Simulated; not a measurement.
With r²SCAN (plane waves, PAW), MoSe$_{2}$ in the hexagonal phase (P6_3/mmc; Mo on 2c, Se on 4f) relaxes to a = 3.320 Å, c = 13.643 Å. Mo has 6 nearest neighbours from 2.53 Å (trigonal prismatic); Se has 3 nearest neighbours from 2.53 Å (trigonal pyramidal). Its formation energy from the elements is -72 kJ/mol of atoms, with no fitted shifts.

The Kohn–Sham gap is 1.19 eV (indirect). The valence maximum lies at Γ and the conduction minimum on the K–Γ line, 45 % of the way from K (6 equivalent valleys).

Measured, for comparison: gap (eV) 1.09 [bulk 2H; room temperature; as given in Carlos M. O. Bastos, Rafael Besse, Juarez L. F. Da Silva et al., Physical Review Materials (2019), arXiv:1903.08112] against 1.19 (no spin–orbit coupling); a (Å) 3.289 [room temperature; 300 K; as given in arXiv:1605.07067] against 3.320; c (Å) 12.927 [room temperature; 300 K; as given in arXiv:1605.07067] against 13.643. The calculation is for a static lattice.

The cell was relaxed with r²SCAN under the symmetry of its start. No spin polarisation was allowed. A crystal of weakly bound layers computed without a dispersion correction: the cell and the soft elastic constants depend strongly on that. The references are the lowest solids computed at this level, not always the standard phases. Scalar-relativistic: spin–orbit coupling is off unless named, which matters more the heavier the elements.

Potentials: the later of the program's two PAW sets.
